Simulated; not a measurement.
# H₂S (triplet): the correlation ladder at distance H1–H2 along a hydrogen transfer = 0.821 Å, cc-pVDZ

How much of the correlation energy of H₂S (triplet) does each wave-function method recover here?

Program: an electronic-structure code, Gaussian basis. Level of theory: cc-pVDZ, core rule «outside noble gas», up to 5 orbitals frozen. These are calculated values, not measurements.

The runs, in order: UHF; CCSD(T) on ROHF; CCSD(T) on UHF; BCCD(T) on ROHF; CISD; CCSDT(Q) on ROHF; CCSDT(Q) on UHF; CCSDTQ on ROHF; CCSDTQ on UHF; CASSCF and MRCISD+Q, 4 electrons in 4 orbitals; CASSCF and NEVPT2, 4 electrons in 4 orbitals; CASSCF and MRCISD+Q, 8 electrons in 6 orbitals; CASSCF and MRCISD+Q(relaxed), 8 electrons in 6 orbitals; CASSCF and NEVPT2, 8 electrons in 6 orbitals.

### Step 1. The geometry

The geometry derives from fragments relaxed apart (PBE0/def2-TZVP) and kept rigid, so it is no stationary point. A hydrogen atom is moved between rigid fragments.

3 atoms, charge 0, spin multiplicity 3.

Atoms are counted from 1 here; the program's logs count them from 0.

Bond lengths: H1–H2 0.821 Å, H2–S3 1.571 Å. Angles: H1–H2–S3 180.0°.

In the tables R marks a restricted open-shell determinant and U an unrestricted one; 'pair' is the active space of 4 electrons in 4 orbitals; 'valence' is the active space of 8 electrons in 6 orbitals; energies count from the table's Hartree-Fock row.

### Step 2. UHF

in.yaml reads:

```yaml
crystal:
  periodic: [false, false, false]
  atoms:
    - {symbol: H, position_ang: [0.000000, 0.000000, -1.071000]}
    - {symbol: H, position_ang: [0.000000, 0.000000, -0.250000]}
    - {symbol: S, position_ang: [0.000000, 0.000000, 1.321000]}
basis:
  gaussian: {orbitals: cc-pVDZ}
magnetization: {spin_polarized: true, initial_magnetization: 2}
hamiltonian: {xc: hf}
output: {orbitals: {seedname: orbitals}}
```

The run is started by

```sh
$ dft run in.yaml --threads 1 --pin off --events-out ev --progress --plain --max-ram 4096MiB --backend cpu
```

The program printed:

```text
Functional definition: HF
  name "HF"
  cite "Fock, Z. Phys. 61, 126 (1930) doi:10.1007/BF01340294"
  parent pbe
  exchange = exact_x
  correlation = 0
278 factors; integrals over basis functions are off by at most 1.1e-3 eV
mean field evaluation 1: about -10845.4535 eV, gradient 6.5e0 eV
mean field evaluation 2: about -10845.4553 eV, gradient 6.5e0 eV
mean field evaluation 4: about -10845.9363 eV, gradient 8.0e-1 eV
mean field evaluation 8: about -10845.9459 eV, gradient 2.0e-3 eV
mean field evaluation 16: about -10845.6885 eV, gradient 1.1e0 eV
mean field evaluation 32: about -10845.1321 eV, gradient 4.9e0 eV
mean field -10845.94591597 eV, -398.5811607655 hartree, gradient 5.8e-5 eV, S^2 2.028963; 0 other end points of the search recorded, 0 dependent functions left out
reference -10845.94591597 eV, -398.5811607655 hartree; 10, 8 occupied and 18, 20 virtual orbitals, 278 factors
Total energy: -10845.94591597 eV, -398.5811607655 hartree
```

It took 0.21 s on 1 thread of AMD EPYC 7R13, shared host.

From the report: ⟨S²⟩ of the determinant 2.029 (pure triplet: 2.00).

### Step 3. CCSD(T) on ROHF

Changes to in.yaml since step 2:

```diff
@@ -8,4 +8,4 @@
   gaussian: {orbitals: cc-pVDZ}
-magnetization: {spin_polarized: true, initial_magnetization: 2}
-hamiltonian: {xc: hf}
-output: {orbitals: {seedname: orbitals}}
+magnetization: {spin_polarized: false, initial_magnetization: 2}
+correlation: {method: ccsd_t, electrons: outside_noble_gas}
+output: {forces: true}
```

The command is unchanged.

The program printed, cut to the lines that bear on the results:

```text
Functional definition: HF
  name "HF"
  cite "Fock, Z. Phys. 61, 126 (1930) doi:10.1007/BF01340294"
  parent pbe
[...]
278 factors; integrals over basis functions are off by at most 1.1e-3 eV
[...]
mean field -10845.69743986 eV, -398.5720294370 hartree, gradient 3.9e-6 eV, S^2 2.000000; 9 other end points of the search recorded, 0 dependent functions left out
[...]
determinant -10845.69743986 eV, -398.5720294370 hartree, with singles and doubles -10849.95760432 eV, -398.7285875935 hartree
determinant -10844.73094604 eV, -398.5365114442 hartree, with singles and doubles -10848.86542281 eV, -398.6884506632 hartree
5 core orbitals not correlated: weight in the atoms' cores, before any rotation towards them, 1.000 or more for the frozen orbitals, at most 0.000 for the correlated occupied ones
reference -10845.69743986 eV, -398.5720294370 hartree; 5, 3 occupied and 18, 20 virtual orbitals, 278 factors
second order -3.44141519 eV of doubles, -0.12847690 eV of singles
cycle   1  -4.26018489 eV  change   -2.0e-5 eV  update   2.2e-4
[...]
cycle   7  -4.26018585 eV  change    5.0e-7 eV  update   3.3e-7
perturbative correction -0.06737494 eV, -0.0024759835 hartree
[...]
Total energy: -10850.02500065 eV, -398.7310643627 hartree
Atom 0 at     0.000000     0.000000    -1.071000 Å, force     0.000000     0.000000    -0.609377 eV/Å
Atom 1 at     0.000000     0.000000    -0.250000 Å, force    -0.000000    -0.000000    -1.559256 eV/Å
Atom 2 at     0.000000     0.000000     1.321000 Å, force    -0.000000     0.000000     2.168633 eV/Å
Dipole moment:     0.000000    -0.000000    -0.107029 e Å
```

It took 1.1 s on 1 thread of AMD EPYC 7R13, shared host.

From the report: correlation -4.3276 eV; T1 0.022; largest double amplitude 0.06.

### Step 4. CCSD(T) on UHF

Changes to in.yaml since step 3:

```diff
@@ -8,3 +8,3 @@
   gaussian: {orbitals: cc-pVDZ}
-magnetization: {spin_polarized: false, initial_magnetization: 2}
+magnetization: {spin_polarized: true, initial_magnetization: 2}
 correlation: {method: ccsd_t, electrons: outside_noble_gas}
```

The command is unchanged.

The program printed, cut to the lines that bear on the results:

```text
Functional definition: HF
  name "HF"
  cite "Fock, Z. Phys. 61, 126 (1930) doi:10.1007/BF01340294"
  parent pbe
[...]
278 factors; integrals over basis functions are off by at most 1.1e-3 eV
[...]
mean field -10845.94591597 eV, -398.5811607655 hartree, gradient 3.2e-6 eV, S^2 2.028962; 8 other end points of the search recorded, 0 dependent functions left out
determinant -10845.94591597 eV, -398.5811607655 hartree, with singles and doubles -10849.96102426 eV, -398.7287132740 hartree
determinant -10844.86443073 eV, -398.5414169161 hartree, with singles and doubles -10848.86895760 eV, -398.6885805642 hartree
5 core orbitals not correlated: weight in the atoms' cores, before any rotation towards them, 1.000 or more for the frozen orbitals, at most 0.000 for the correlated occupied ones
reference -10845.94591597 eV, -398.5811607655 hartree; 5, 3 occupied and 18, 20 virtual orbitals, 278 factors
second order -3.29799879 eV of doubles, -0.00000000 eV of singles
cycle   1  -4.01511556 eV  change   -7.3e-6 eV  update   1.1e-4
[...]
cycle   6  -4.01510795 eV  change   -9.5e-7 eV  update   3.7e-7
perturbative correction -0.06397429 eV, -0.0023510117 hartree
[...]
Total energy: -10850.02499820 eV, -398.7310642728 hartree
Atom 0 at     0.000000     0.000000    -1.071000 Å, force     0.000000    -0.000000    -0.605761 eV/Å
Atom 1 at     0.000000     0.000000    -0.250000 Å, force    -0.000000    -0.000000    -1.565165 eV/Å
Atom 2 at     0.000000     0.000000     1.321000 Å, force    -0.000000     0.000000     2.170926 eV/Å
Dipole moment:    -0.000000    -0.000000    -0.106754 e Å
```

It took 1.4 s on 1 thread of AMD EPYC 7R13, shared host.

From the report: ⟨S²⟩ of the determinant 2.029 (pure triplet: 2.00); correlation -4.0791 eV; T1 0.012; largest double amplitude 0.06.

### Step 5. BCCD(T) on ROHF

Changes to in.yaml since step 4:

```diff
@@ -8,4 +8,3 @@
   gaussian: {orbitals: cc-pVDZ}
-magnetization: {spin_polarized: true, initial_magnetization: 2}
-correlation: {method: ccsd_t, electrons: outside_noble_gas}
-output: {forces: true}
+magnetization: {spin_polarized: false, initial_magnetization: 2}
+correlation: {method: bccd_t, electrons: outside_noble_gas}
```

Launched as before.

The program printed, cut to the lines that bear on the results:

```text
Functional definition: HF
  name "HF"
  cite "Fock, Z. Phys. 61, 126 (1930) doi:10.1007/BF01340294"
  parent pbe
[...]
278 factors; integrals over basis functions are off by at most 1.1e-3 eV
[...]
mean field -10845.69743986 eV, -398.5720294370 hartree, gradient 3.9e-6 eV, S^2 2.000000; 9 other end points of the search recorded, 0 dependent functions left out
[...]
determinant -10845.69743986 eV, -398.5720294370 hartree, with singles and doubles -10849.95760432 eV, -398.7285875935 hartree
determinant -10844.73094604 eV, -398.5365114442 hartree, with singles and doubles -10848.86542281 eV, -398.6884506632 hartree
5 core orbitals not correlated: weight in the atoms' cores, before any rotation towards them, 1.000 or more for the frozen orbitals, at most 0.000 for the correlated occupied ones
reference -10845.69743986 eV, -398.5720294370 hartree; 5, 3 occupied and 18, 20 virtual orbitals, 278 factors
second order -3.44141519 eV of doubles, -0.12847690 eV of singles
cycle   1  -4.26419147 eV  change   -4.0e-3 eV  update   4.3e-3
[...]
cycle   8  -4.26073871 eV  change   -2.1e-6 eV  update   2.7e-6
perturbative correction -0.06668284 eV, -0.0024505490 hartree
Total energy: -10850.02486140 eV, -398.7310592455 hartree
```

Run time: 1.1 s. Hardware: 1 thread of AMD EPYC 7R13, shared host.

From the report: correlation -4.3274 eV; largest double amplitude 0.06.

### Step 6. CISD

Changes to in.yaml since step 5:

```diff
@@ -9,2 +9,2 @@
 magnetization: {spin_polarized: false, initial_magnetization: 2}
-correlation: {method: bccd_t, electrons: outside_noble_gas}
+correlation: {active_space: {ras: {orbitals: [3, 2, 18], electrons: 8, max_holes: 2, max_particles: 2}, fixed_orbitals: true}}
```

The command is unchanged.

The program printed:

```text
Functional definition: HF
  name "HF"
  cite "Fock, Z. Phys. 61, 126 (1930) doi:10.1007/BF01340294"
  parent pbe
  exchange = exact_x
  correlation = 0
278 factors; integrals over basis functions are off by at most 1.1e-3 eV
mean field evaluation 1: about -10845.3484 eV, gradient 6.7e0 eV
mean field evaluation 2: about -10845.3487 eV, gradient 6.7e0 eV
mean field evaluation 4: about -10845.6825 eV, gradient 7.3e-1 eV
mean field evaluation 8: about -10845.6974 eV, gradient 2.3e-3 eV
mean field evaluation 16: about -10845.6974 eV, gradient 3.1e-2 eV
mean field evaluation 32: about -10844.8114 eV, gradient 6.5e-1 eV
mean field evaluation 64: about -10844.7309 eV, gradient 2.6e-6 eV
mean field -10845.69743986 eV, -398.5720294370 hartree, gradient 3.9e-6 eV, S^2 2.000000; 9 other end points of the search recorded, 0 dependent functions left out
reference -10845.69743986 eV, -398.5720294370 hartree; 10, 8 occupied and 18, 20 virtual orbitals, 278 factors
state -10849.78155816 eV, -398.7221180162 hartree
Total energy: -10849.78155816 eV, -398.7221180162 hartree
```

Wall time 0.82 s (1 thread of AMD EPYC 7R13, shared host).

From the report: 7,214 determinants.

### Step 7. CCSDT(Q) on ROHF

Changes to in.yaml since step 6:

```diff
@@ -9,2 +9,2 @@
 magnetization: {spin_polarized: false, initial_magnetization: 2}
-correlation: {active_space: {ras: {orbitals: [3, 2, 18], electrons: 8, max_holes: 2, max_particles: 2}, fixed_orbitals: true}}
+correlation: {method: ccsdt_q, electrons: outside_noble_gas}
```

The command is unchanged.

The program printed, cut to the lines that bear on the results:

```text
Functional definition: HF
  name "HF"
  cite "Fock, Z. Phys. 61, 126 (1930) doi:10.1007/BF01340294"
  parent pbe
[...]
478 factors; integrals over basis functions are off by at most 1.0e-7 eV
[...]
mean field -10845.69745067 eV, -398.5720298343 hartree, gradient 3.9e-6 eV, S^2 2.000000; 9 other end points of the search recorded, 0 dependent functions left out
[...]
determinant -10845.69745067 eV, -398.5720298343 hartree, with singles and doubles -10849.95761841 eV, -398.7285881113 hartree
determinant -10844.73095692 eV, -398.5365118442 hartree, with singles and doubles -10848.86543033 eV, -398.6884509395 hartree
5 core orbitals not correlated: weight in the atoms' cores, before any rotation towards them, 1.000 or more for the frozen orbitals, at most 0.000 for the correlated occupied ones
reference -10845.69745067 eV, -398.5720298343 hartree; 5, 3 occupied and 18, 20 virtual orbitals, 478 factors
second order -3.44142858 eV of doubles, -0.12847684 eV of singles
cycle   1  -4.09191089 eV  change   -5.2e-1 eV  update   5.2e-2
[...]
cycle  12  -4.34009018 eV  change   -5.3e-7 eV  update   8.6e-7
perturbative correction -0.00437777 eV, -0.0001608802 hartree
Total energy: -10850.04191862 eV, -398.7316860866 hartree
```

Run time: 4.4 s. Hardware: 1 thread of AMD EPYC 7R13, shared host.

From the report: correlation -4.3445 eV; T1 0.022; largest double amplitude 0.07.

### Step 8. CCSDT(Q) on UHF

Changes to in.yaml since step 7:

```diff
@@ -8,3 +8,3 @@
   gaussian: {orbitals: cc-pVDZ}
-magnetization: {spin_polarized: false, initial_magnetization: 2}
+magnetization: {spin_polarized: true, initial_magnetization: 2}
 correlation: {method: ccsdt_q, electrons: outside_noble_gas}
```

The command is unchanged.

The program printed, cut to the lines that bear on the results:

```text
Functional definition: HF
  name "HF"
  cite "Fock, Z. Phys. 61, 126 (1930) doi:10.1007/BF01340294"
  parent pbe
[...]
478 factors; integrals over basis functions are off by at most 1.0e-7 eV
[...]
mean field -10845.94592643 eV, -398.5811611499 hartree, gradient 3.2e-6 eV, S^2 2.028962; 8 other end points of the search recorded, 0 dependent functions left out
determinant -10845.94592643 eV, -398.5811611499 hartree, with singles and doubles -10849.96103852 eV, -398.7287137979 hartree
determinant -10844.86444257 eV, -398.5414173512 hartree, with singles and doubles -10848.86896538 eV, -398.6885808502 hartree
5 core orbitals not correlated: weight in the atoms' cores, before any rotation towards them, 1.000 or more for the frozen orbitals, at most 0.000 for the correlated occupied ones
reference -10845.94592643 eV, -398.5811611499 hartree; 5, 3 occupied and 18, 20 virtual orbitals, 478 factors
second order -3.29801240 eV of doubles, -0.00000000 eV of singles
cycle   1  -3.82149973 eV  change   -5.2e-1 eV  update   5.3e-2
[...]
cycle  13  -4.09195319 eV  change    2.2e-7 eV  update   4.2e-7
perturbative correction -0.00427591 eV, -0.0001571369 hartree
Total energy: -10850.04215552 eV, -398.7316947927 hartree
```

It took 4.1 s on 1 thread of AMD EPYC 7R13, shared host.

From the report: ⟨S²⟩ of the determinant 2.029 (pure triplet: 2.00); correlation -4.0962 eV; T1 0.012; largest double amplitude 0.06.

### Step 9. CCSDTQ on ROHF

Changes to in.yaml since step 8:

```diff
@@ -8,3 +8,3 @@
   gaussian: {orbitals: cc-pVDZ}
-magnetization: {spin_polarized: true, initial_magnetization: 2}
-correlation: {method: ccsdt_q, electrons: outside_noble_gas}
+magnetization: {spin_polarized: false, initial_magnetization: 2}
+correlation: {method: ccsdtq, electrons: outside_noble_gas}
```

The run is started by

```sh
$ dft run in.yaml --threads 2 --pin off --events-out ev --progress --plain --max-ram 24576MiB --backend cuda --devices 0, --max-vram 18GiB
```

The program printed, cut to the lines that bear on the results:

```text
Functional definition: HF
  name "HF"
  cite "Fock, Z. Phys. 61, 126 (1930) doi:10.1007/BF01340294"
  parent pbe
[...]
478 factors; integrals over basis functions are off by at most 1.0e-7 eV
[...]
mean field -10845.69745067 eV, -398.5720298343 hartree, gradient 3.9e-6 eV, S^2 2.000000; 9 other end points of the search recorded, 0 dependent functions left out
[...]
determinant -10845.69745067 eV, -398.5720298343 hartree, with singles and doubles -10849.95761765 eV, -398.7285880833 hartree
determinant -10844.73095692 eV, -398.5365118442 hartree, with singles and doubles -10848.86542976 eV, -398.6884509186 hartree
5 core orbitals not correlated: weight in the atoms' cores, before any rotation towards them, 1.000 or more for the frozen orbitals, at most 0.000 for the correlated occupied ones
reference -10845.69745067 eV, -398.5720298343 hartree; 5, 3 occupied and 18, 20 virtual orbitals, 478 factors
second order -3.44142858 eV of doubles, -0.12847684 eV of singles
cycle   1  -4.09191201 eV  change   -5.2e-1 eV  update   5.2e-2
[...]
cycle  13  -4.34502990 eV  change   -6.3e-7 eV  update   7.4e-7
Total energy: -10850.04248057 eV, -398.7317067379 hartree
```

Run time: 15 s. Hardware: 1 × H100 (card shared with other runs) with 2 threads of AMD EPYC 7R13, shared host; peak host memory 0.83 GiB.

From the report: correlation -4.3450 eV; T1 0.022; largest double amplitude 0.07.

### Step 10. CCSDTQ on UHF

Changes to in.yaml since step 9:

```diff
@@ -8,3 +8,3 @@
   gaussian: {orbitals: cc-pVDZ}
-magnetization: {spin_polarized: false, initial_magnetization: 2}
+magnetization: {spin_polarized: true, initial_magnetization: 2}
 correlation: {method: ccsdtq, electrons: outside_noble_gas}
```

The command is unchanged.

The program printed, cut to the lines that bear on the results:

```text
Functional definition: HF
  name "HF"
  cite "Fock, Z. Phys. 61, 126 (1930) doi:10.1007/BF01340294"
  parent pbe
[...]
478 factors; integrals over basis functions are off by at most 1.0e-7 eV
[...]
mean field -10845.94592643 eV, -398.5811611499 hartree, gradient 3.2e-6 eV, S^2 2.028962; 8 other end points of the search recorded, 0 dependent functions left out
determinant -10845.94592643 eV, -398.5811611499 hartree, with singles and doubles -10849.96103790 eV, -398.7287137750 hartree
determinant -10844.86444257 eV, -398.5414173512 hartree, with singles and doubles -10848.86896468 eV, -398.6885808245 hartree
5 core orbitals not correlated: weight in the atoms' cores, before any rotation towards them, 1.000 or more for the frozen orbitals, at most 0.000 for the correlated occupied ones
reference -10845.94592643 eV, -398.5811611499 hartree; 5, 3 occupied and 18, 20 virtual orbitals, 478 factors
second order -3.29801240 eV of doubles, -0.00000000 eV of singles
cycle   1  -3.82150083 eV  change   -5.2e-1 eV  update   5.3e-2
[...]
cycle  13  -4.09681001 eV  change   -8.4e-7 eV  update   9.5e-7
Total energy: -10850.04273644 eV, -398.7317161411 hartree
```

Run time: 15 s. Hardware: 1 × H100 (card shared with other runs) with 2 threads of AMD EPYC 7R13, shared host; peak host memory 0.82 GiB.

From the report: ⟨S²⟩ of the determinant 2.029 (pure triplet: 2.00); correlation -4.0968 eV; T1 0.012; largest double amplitude 0.06.

### Step 11. CASSCF and MRCISD+Q, 4 electrons in 4 orbitals

Changes to in.yaml since step 10:

```diff
@@ -8,3 +8,3 @@
   gaussian: {orbitals: cc-pVDZ}
-magnetization: {spin_polarized: true, initial_magnetization: 2}
-correlation: {method: ccsdtq, electrons: outside_noble_gas}
+magnetization: {spin_polarized: false, initial_magnetization: 2}
+correlation: {method: fic_mrcisd_q, electrons: outside_noble_gas, active_space: {window: {electrons: 4, orbitals: 4}}}
```

The run is started by

```sh
$ dft run in.yaml --threads 1 --pin off --events-out ev --progress --plain --max-ram 4096MiB --backend cpu
```

The program printed, cut to the lines that bear on the results:

```text
Functional definition: HF
  name "HF"
  cite "Fock, Z. Phys. 61, 126 (1930) doi:10.1007/BF01340294"
  parent pbe
[...]
278 factors; integrals over basis functions are off by at most 1.1e-3 eV
[...]
mean field -10845.69743986 eV, -398.5720294370 hartree, gradient 3.9e-6 eV, S^2 2.000000; 9 other end points of the search recorded, 0 dependent functions left out
reference -10845.69743986 eV, -398.5720294370 hartree; 10, 8 occupied and 18, 20 virtual orbitals, 278 factors
state -10846.32470829 eV, -398.5950811269 hartree
contracted CI cycle   1: correlation 0.00000000 eV, 0.0000000000 hartree, residual 1.47e1 eV
contracted CI cycle   2: correlation -3.43300190 eV, -0.1261604929 hartree, residual 2.17e0 eV
contracted CI cycle   3: correlation -3.50912983 eV, -0.1289581426 hartree, residual 5.08e-1 eV
[...]
contracted CI cycle   3: correlation -3.86168002 eV, -0.1419141233 hartree, residual 6.65e-1 eV
contracted CI cycle   4: correlation -3.87006639 eV, -0.1422223166 hartree, residual 1.65e-1 eV
contracted CI cycle   5: correlation -3.87070429 eV, -0.1422457590 hartree, residual 5.96e-2 eV
contracted CI cycle   6: correlation -3.87079442 eV, -0.1422490712 hartree, residual 2.60e-2 eV
contracted CI cycle   7: correlation -3.87080919 eV, -0.1422496142 hartree, residual 9.34e-3 eV
contracted CI cycle   8: correlation -3.87081096 eV, -0.1422496792 hartree, residual 2.65e-3 eV
contracted CI cycle   9: correlation -3.87081112 eV, -0.1422496849 hartree, residual 9.22e-4 eV
contracted CI cycle  10: correlation -3.87081114 eV, -0.1422496856 hartree, residual 3.37e-4 eV
state -10845.90135414 eV, -398.5795231487 hartree; corrected -10850.05606002 eV, -398.7322057737 hartree
state -10846.32470829 eV, -398.5950811269 hartree; corrected -10850.05685153 eV, -398.7322348609 hartree
Total energy: -10850.05685153 eV, -398.7322348609 hartree
```

Wall time 3 s (1 thread of AMD EPYC 7R13, shared host).

From the report: 18 determinants; active occupations 1.97, 1.00, 1.00, 0.03.

### Step 12. CASSCF and NEVPT2, 4 electrons in 4 orbitals

Changes to in.yaml since step 11:

```diff
@@ -9,2 +9,2 @@
 magnetization: {spin_polarized: false, initial_magnetization: 2}
-correlation: {method: fic_mrcisd_q, electrons: outside_noble_gas, active_space: {window: {electrons: 4, orbitals: 4}}}
+correlation: {method: sc_nevpt2, electrons: outside_noble_gas, active_space: {window: {electrons: 4, orbitals: 4}}}
```

Launched as before.

The program printed, cut to the lines that bear on the results:

```text
Functional definition: HF
  name "HF"
  cite "Fock, Z. Phys. 61, 126 (1930) doi:10.1007/BF01340294"
  parent pbe
[...]
278 factors; integrals over basis functions are off by at most 1.1e-3 eV
[...]
mean field -10845.69743986 eV, -398.5720294370 hartree, gradient 3.9e-6 eV, S^2 2.000000; 9 other end points of the search recorded, 0 dependent functions left out
reference -10845.69743986 eV, -398.5720294370 hartree; 10, 8 occupied and 18, 20 virtual orbitals, 278 factors
state -10846.32470829 eV, -398.5950811269 hartree
state -10846.32470829 eV, -398.5950811269 hartree; corrected -10849.34685472 eV, -398.7061429595 hartree
state -10845.90135414 eV, -398.5795231487 hartree
state -10845.90135414 eV, -398.5795231487 hartree; corrected -10849.27554586 eV, -398.7035224073 hartree
state -10846.32470829 eV, -398.5950811269 hartree; corrected -10849.34685472 eV, -398.7061429595 hartree
Total energy: -10849.34685472 eV, -398.7061429595 hartree
```

Run time: 0.82 s. Hardware: 1 thread of AMD EPYC 7R13, shared host.

From the report: 18 determinants; active occupations 1.97, 1.00, 1.00, 0.03.

(Continued in part 2 of 2.)
